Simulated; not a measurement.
# CH₄FNO₂: a spread of methods and bases

How do the results and run time of CH₄FNO₂ respond when the settings are drawn wide?

Computed with an electronic-structure code, Gaussian basis. Level: the settings change from run to run.

**1. The geometry**

The geometry comes from an earlier relaxation with PBE0-D4 in a triple-zeta def2 set; it is a stationary point, not always the lowest conformer.

SMILES `NC(O)(O)F`, 9 atoms, charge 0, spin multiplicity 1.

Atoms are counted from 1 here; the program's logs count them from 0.

Bond lengths: N1–C2 1.416 Å, N1–H6 1.012 Å, N1–H7 1.012 Å, C2–O3 1.369 Å, C2–O4 1.372 Å, C2–F5 1.384 Å, O3–H8 0.964 Å, O4–H9 0.963 Å. Angles: C2–N1–H6 109.5°, C2–N1–H7 110.1°, H6–N1–H7 109.1°, N1–C2–O3 113.1°, N1–C2–O4 111.8°, N1–C2–F5 106.2°, O3–C2–O4 108.4°, O3–C2–F5 108.5°, O4–C2–F5 108.7°, C2–O3–H8 108.0°, C2–O4–H9 107.1°.

**2. B2PLYP/cc-pVTZ-DK**

This run has charge +1, multiplicity 2.

File in.yaml:

```yaml
crystal:
  periodic: [false, false, false]
  atoms:
    - {symbol: N, position_ang: [0.758168, 0.544189, -0.772447]}
    - {symbol: C, position_ang: [0.002765, -0.126873, 0.219972]}
    - {symbol: O, position_ang: [-0.568591, -1.285117, -0.232917]}
    - {symbol: O, position_ang: [-0.987240, 0.671741, 0.735213]}
    - {symbol: F, position_ang: [0.891725, -0.441899, 1.233141]}
    - {symbol: H, position_ang: [0.184194, 0.688772, -1.593174]}
    - {symbol: H, position_ang: [1.567059, -0.008074, -1.026449]}
    - {symbol: H, position_ang: [-1.181120, -1.598763, 0.442531]}
    - {symbol: H, position_ang: [-0.578460, 1.509825, 0.977130]}
basis:
  gaussian: {orbitals: cc-pVTZ-DK}
total_charge: 1
magnetization: {spin_polarized: true, initial_magnetization: 1}
hamiltonian: {xc: {name: B2PLYP}}
output: {forces: true}
```

The run is started by

```console
$ dft run in.yaml --threads 2 --pin off --events-out ev --progress --plain --max-ram 4352MiB
```

The log of the run (excerpt; [...] marks lines left out):

```text
Functional definition: B2PLYP
  name "B2PLYP"
  cite "Grimme, J. Chem. Phys. 124, 034108 (2006) doi:10.1063/1.2148954"
  cite "Becke, Phys. Rev. A 38, 3098 (1988) doi:10.1103/PhysRevA.38.3098"
  cite "Lee, Yang & Parr, Phys. Rev. B 37, 785 (1988) doi:10.1103/PhysRevB.37.785"
[...]
1241 factors; integrals over basis functions are off by at most 9.5e-4 eV
[...]
mean field -9387.37872926 eV, -344.9798053065 hartree, gradient 7.4e-6 eV, S^2 0.754911; 2 other end points of the search recorded, 0 dependent functions left out
5 core orbitals not correlated: weight in the atoms' cores, before any rotation towards them, 1.000 or more for the frozen orbitals, at most 0.000 for the correlated occupied ones
reference -9387.37884028 eV, -344.9798093864 hartree; 16, 15 occupied and 185, 186 virtual orbitals, 1241 factors
second order -34.42052442 eV of doubles, -0.00000000 eV of singles
[...]
Total energy: -9396.67238187 eV, -345.3213407405 hartree
Relativity: scalar
Atom 0 at     0.758168     0.544189    -0.772447 Å, force    -0.625885    -2.642017    -2.117895 eV/Å
Atom 1 at     0.002765    -0.126873     0.219972 Å, force    -2.412913    -1.792722     4.734011 eV/Å
Atom 2 at    -0.568591    -1.285117    -0.232917 Å, force     1.658373     1.218086    -1.313754 eV/Å
Atom 3 at    -0.987240     0.671741     0.735213 Å, force     0.771541     0.301301    -0.831761 eV/Å
Atom 4 at     0.891725    -0.441899     1.233141 Å, force     0.170249     0.521667    -0.862342 eV/Å
Atom 5 at     0.184194     0.688772    -1.593174 Å, force    -0.335353     1.358530    -0.579664 eV/Å
Atom 6 at     1.567059    -0.008074    -1.026449 Å, force     1.538560     0.562057     0.177097 eV/Å
Atom 7 at    -1.181120    -1.598763     0.442531 Å, force    -0.451907     0.066435     0.206867 eV/Å
Atom 8 at    -0.578460     1.509825     0.977130 Å, force    -0.312667     0.406663     0.587441 eV/Å
Dipole moment:     0.343280     0.556878    -0.821947 e Å
```

It took 29 s on 2 threads of AMD EPYC 7B13, shared host; peak memory 1 GiB.

Largest force 5.608 eV/Å, ⟨S²⟩ 0.755.

**3. HSE06/cc-pVTZ-DK**

Set apart from the defaults: charge +1, multiplicity 2, restricted open-shell orbitals.

in.yaml, as its differences from that of step 2:

```diff
@@ -15,4 +15,4 @@
 total_charge: 1
-magnetization: {spin_polarized: true, initial_magnetization: 1}
-hamiltonian: {xc: {name: B2PLYP}}
+magnetization: {spin_polarized: false, initial_magnetization: 1}
+hamiltonian: {xc: {name: HSE06}}
 output: {forces: true}
```

The command is unchanged.

The log of the run (excerpt; [...] marks lines left out):

```text
Functional definition: HSE06
  name "HSE06"
  cite "Heyd, Scuseria & Ernzerhof, J. Chem. Phys. 118, 8207 (2003) doi:10.1063/1.1564060"
  cite "Krukau, Vydrov, Izmaylov & Scuseria, J. Chem. Phys. 125, 224106 (2006) doi:10.1063/1.2404663"
  cite "Heyd & Scuseria, J. Chem. Phys. 120, 7274 (2004) doi:10.1063/1.1668634"
  cite "Ernzerhof & Perdew, J. Chem. Phys. 109, 3313 (1998) doi:10.1063/1.476928"
  cite "Perdew, Burke & Ernzerhof, Phys. Rev. Lett. 77, 3865 (1996) doi:10.1103/PhysRevLett.77.3865"
  parent pbe
[...]
  # The whole range is PBE's own exchange, as in plane waves. The composition of these papers is wPBEh.
[...]
1072 factors; their error is unknown
94 factors; integrals over basis functions are off by at most 3.2e-7 eV
[...]
Total energy: -9392.71448673 eV, -345.1758907767 hartree
Relativity: scalar
Atom 0 at     0.758168     0.544189    -0.772447 Å, force    -1.006073    -2.319404    -1.455987 eV/Å
Atom 1 at     0.002765    -0.126873     0.219972 Å, force    -1.394581    -1.510537     3.734458 eV/Å
Atom 2 at    -0.568591    -1.285117    -0.232917 Å, force     1.698367     1.112009    -0.740908 eV/Å
Atom 3 at    -0.987240     0.671741     0.735213 Å, force     0.794268     0.135264    -0.741726 eV/Å
Atom 4 at     0.891725    -0.441899     1.233141 Å, force    -0.216944     0.455690    -1.086183 eV/Å
Atom 5 at     0.184194     0.688772    -1.593174 Å, force    -0.295754     1.128461    -0.496134 eV/Å
Atom 6 at     1.567059    -0.008074    -1.026449 Å, force     1.362741     0.524747     0.195653 eV/Å
Atom 7 at    -1.181120    -1.598763     0.442531 Å, force    -0.686293     0.101747     0.090943 eV/Å
Atom 8 at    -0.578460     1.509825     0.977130 Å, force    -0.255732     0.372023     0.499884 eV/Å
Dipole moment:     0.211181     0.444440    -0.699598 e Å
```

Run time: 17 s. Hardware: 2 threads of AMD EPYC 7B13, shared host; peak memory 0.68 GiB.

Largest force 4.263 eV/Å.

**4. B2GP-PLYP/cc-pVTZ-DK**

This run has unrestricted orbitals.

in.yaml, as its differences from that of step 3:

```diff
@@ -14,5 +14,4 @@
   gaussian: {orbitals: cc-pVTZ-DK}
-total_charge: 1
-magnetization: {spin_polarized: false, initial_magnetization: 1}
-hamiltonian: {xc: {name: HSE06}}
+magnetization: {spin_polarized: true, initial_magnetization: 0}
+hamiltonian: {xc: {name: B2GP-PLYP}}
 output: {forces: true}
```

Same command.

The log of the run (excerpt; [...] marks lines left out):

```text
Functional definition: B2GP-PLYP
  name "B2GP-PLYP"
  cite "Karton, Tarnopolsky, Lamère, Schatz & Martin, J. Phys. Chem. A 112, 12868 (2008) doi:10.1021/jp801805p"
  cite "Becke, Phys. Rev. A 38, 3098 (1988) doi:10.1103/PhysRevA.38.3098"
  cite "Lee, Yang & Parr, Phys. Rev. B 37, 785 (1988) doi:10.1103/PhysRevB.37.785"
[...]
1241 factors; integrals over basis functions are off by at most 9.5e-4 eV
[...]
mean field -9393.74365758 eV, -345.2137121080 hartree, gradient 4.5e-6 eV, S^2 0.000000; 0 other end points of the search recorded, 0 dependent functions left out
5 core orbitals not correlated: weight in the atoms' cores, before any rotation towards them, 1.000 or more for the frozen orbitals, at most 0.000 for the correlated occupied ones
reference -9393.74374972 eV, -345.2137154941 hartree; 16, 16 occupied and 185, 185 virtual orbitals, 1241 factors
second order -34.23233424 eV of doubles, -0.00000000 eV of singles
[...]
Total energy: -9406.06739005 eV, -345.6666009228 hartree
Relativity: scalar
Atom 0 at     0.758168     0.544189    -0.772447 Å, force     0.092900     0.035019    -0.178256 eV/Å
Atom 1 at     0.002765    -0.126873     0.219972 Å, force     0.076840    -0.023065     0.060540 eV/Å
Atom 2 at    -0.568591    -1.285117    -0.232917 Å, force    -0.131888    -0.141615     0.030741 eV/Å
Atom 3 at    -0.987240     0.671741     0.735213 Å, force    -0.044049     0.181674     0.071837 eV/Å
Atom 4 at     0.891725    -0.441899     1.233141 Å, force     0.006371     0.006300    -0.005634 eV/Å
Atom 5 at     0.184194     0.688772    -1.593174 Å, force     0.089217    -0.052144     0.114752 eV/Å
Atom 6 at     1.567059    -0.008074    -1.026449 Å, force    -0.138637     0.059513     0.023827 eV/Å
Atom 7 at    -1.181120    -1.598763     0.442531 Å, force     0.095043     0.058994    -0.083940 eV/Å
Atom 8 at    -0.578460     1.509825     0.977130 Å, force    -0.045798    -0.124674    -0.033867 eV/Å
Dipole moment:    -0.074727     0.109356    -0.171981 e Å
```

Run time: 22 s. Hardware: 2 threads of AMD EPYC 7B13, shared host; peak memory 1 GiB.

Largest force 0.204 eV/Å, dipole 1.04 D, ⟨S²⟩ 0.000.

**5. SPW92/x2c-TZVPPall**

Set apart from the defaults: atoms shaken by 0.15 Å, a point charge of -1.00 e beside it, high accuracy.

File in.yaml:

```yaml
crystal:
  periodic: [false, false, false]
  atoms:
    - {symbol: N, position_ang: [0.612058, 0.497685, -0.818477]}
    - {symbol: C, position_ang: [0.192292, 0.045507, -0.076083]}
    - {symbol: O, position_ang: [-0.829718, -1.280537, -0.419740]}
    - {symbol: O, position_ang: [-1.061940, 0.711634, 0.726706]}
    - {symbol: F, position_ang: [0.712885, -0.561130, 1.363137]}
    - {symbol: H, position_ang: [0.143017, 0.686401, -1.632143]}
    - {symbol: H, position_ang: [1.786366, -0.030534, -1.161700]}
    - {symbol: H, position_ang: [-1.285144, -1.710438, 0.216936]}
    - {symbol: H, position_ang: [-0.544861, 1.445831, 1.117240]}
basis:
  gaussian: {orbitals: x2c-TZVPPall, point_charges: [{charge: -1.00, position_ang: [6.511, -0.960, 0.018]}]}
hamiltonian: {xc: {name: SPW92}}
accuracy: high
output: {forces: true}
```

Same command.

The log of the run (excerpt; [...] marks lines left out):

```text
Functional definition: SPW92
  name "SPW92"
  cite "Dirac, Proc. Camb. Phil. Soc. 26, 376 (1930) doi:10.1017/S0305004100016108"
  cite "Slater, Phys. Rev. 81, 385 (1951) doi:10.1103/PhysRev.81.385"
  cite "Perdew & Wang, Phys. Rev. B 45, 13244 (1992) doi:10.1103/PhysRevB.45.13244"
[...]
3752 factors; integrals over basis functions are off by at most 8.3e-9 eV
[...]
mean field -9334.00950328 eV, -343.0185224267 hartree, gradient 5.0e-8 eV, S^2 0.000000; 0 other end points of the search recorded, 0 dependent functions left out
[...]
reference -9334.00950646 eV, -343.0185225435 hartree; 21, 21 occupied and 190, 190 virtual orbitals, 3752 factors
Total energy: -9334.00950646 eV, -343.0185225435 hartree
Relativity: scalar
Atom 0 at     0.612058     0.497685    -0.818477 Å, force    30.703215    22.887784   -41.247214 eV/Å
Atom 1 at     0.192292     0.045507    -0.076083 Å, force   -31.641224   -29.941432    49.484492 eV/Å
Atom 2 at    -0.829718    -1.280537    -0.419740 Å, force     4.713548     3.570347    -5.374610 eV/Å
Atom 3 at    -1.061940     0.711634     0.726706 Å, force     2.301946     0.584555    -2.120897 eV/Å
Atom 4 at     0.712885    -0.561130     1.363137 Å, force     0.992913     1.375849    -3.384846 eV/Å
Atom 5 at     0.143017     0.686401    -1.632143 Å, force    -1.458644     1.341638    -2.988442 eV/Å
Atom 6 at     1.786366    -0.030534    -1.161700 Å, force    -3.187082     1.575629     0.970729 eV/Å
Atom 7 at    -1.285144    -1.710438     0.216936 Å, force    -2.009939    -1.685772     4.311616 eV/Å
Atom 8 at    -0.544861     1.445831     1.117240 Å, force    -0.332220     0.241011     0.426277 eV/Å
Dipole moment:     0.844187     0.551929    -0.760007 e Å
```

Run time: 13 s. Hardware: 2 threads of AMD EPYC 7B13, shared host; peak memory 1.1 GiB.

Largest force 65.927 eV/Å, dipole 6.07 D.

**6. PBE0/STO-3G**

Set apart from the defaults: multiplicity 3, density fitting with def2-universal-jkfit.

File in.yaml:

```yaml
crystal:
  periodic: [false, false, false]
  atoms:
    - {symbol: N, position_ang: [0.758168, 0.544189, -0.772447]}
    - {symbol: C, position_ang: [0.002765, -0.126873, 0.219972]}
    - {symbol: O, position_ang: [-0.568591, -1.285117, -0.232917]}
    - {symbol: O, position_ang: [-0.987240, 0.671741, 0.735213]}
    - {symbol: F, position_ang: [0.891725, -0.441899, 1.233141]}
    - {symbol: H, position_ang: [0.184194, 0.688772, -1.593174]}
    - {symbol: H, position_ang: [1.567059, -0.008074, -1.026449]}
    - {symbol: H, position_ang: [-1.181120, -1.598763, 0.442531]}
    - {symbol: H, position_ang: [-0.578460, 1.509825, 0.977130]}
basis:
  gaussian: {orbitals: STO-3G, fitting: {mean_field: def2-universal-jkfit}}
magnetization: {spin_polarized: true, initial_magnetization: 2}
hamiltonian: {xc: {name: PBE0}}
output: {forces: true}
```

Launched as before.

The log of the run (excerpt; [...] marks lines left out):

```text
Functional definition: PBE0
  name "PBE0"
  cite "Adamo & Barone, J. Chem. Phys. 110, 6158 (1999) doi:10.1063/1.478522"
  cite "Perdew, Burke & Ernzerhof, Phys. Rev. Lett. 77, 3865 (1996) doi:10.1103/PhysRevLett.77.3865"
  parent pbe
[...]
455 factors; integrals over basis functions are off by at most 5.8e-3 eV
[...]
mean field -9252.61762356 eV, -340.0274260163 hartree, gradient 1.5e-5 eV, S^2 2.003291; 6 other end points of the search recorded, 0 dependent functions left out
[...]
reference -9252.61763833 eV, -340.0274265593 hartree; 22, 20 occupied and 7, 9 virtual orbitals, 455 factors
Total energy: -9252.61763833 eV, -340.0274265593 hartree
Atom 0 at     0.758168     0.544189    -0.772447 Å, force    -0.368202     0.866260     2.670869 eV/Å
Atom 1 at     0.002765    -0.126873     0.219972 Å, force   -10.316743     7.092317   -17.257943 eV/Å
Atom 2 at    -0.568591    -1.285117    -0.232917 Å, force     0.666593    -3.140143    -3.393858 eV/Å
Atom 3 at    -0.987240     0.671741     0.735213 Å, force    -4.401742    -0.518738     1.440267 eV/Å
Atom 4 at     0.891725    -0.441899     1.233141 Å, force    14.038319    -5.883324    17.421009 eV/Å
Atom 5 at     0.184194     0.688772    -1.593174 Å, force    -1.002863     0.458011    -3.429797 eV/Å
Atom 6 at     1.567059    -0.008074    -1.026449 Å, force     1.882295    -0.808727    -1.019744 eV/Å
Atom 7 at    -1.181120    -1.598763     0.442531 Å, force    -2.072695    -1.081262     2.494331 eV/Å
Atom 8 at    -0.578460     1.509825     0.977130 Å, force     1.575038     3.015606     1.074866 eV/Å
Dipole moment:     0.028799    -0.096114     0.195214 e Å
```

Wall time 1.8 s (2 threads of AMD EPYC 7B13, shared host).

Largest force 23.134 eV/Å, dipole 1.05 D, ⟨S²⟩ 2.003.

(Continued in part 2 of 2.)
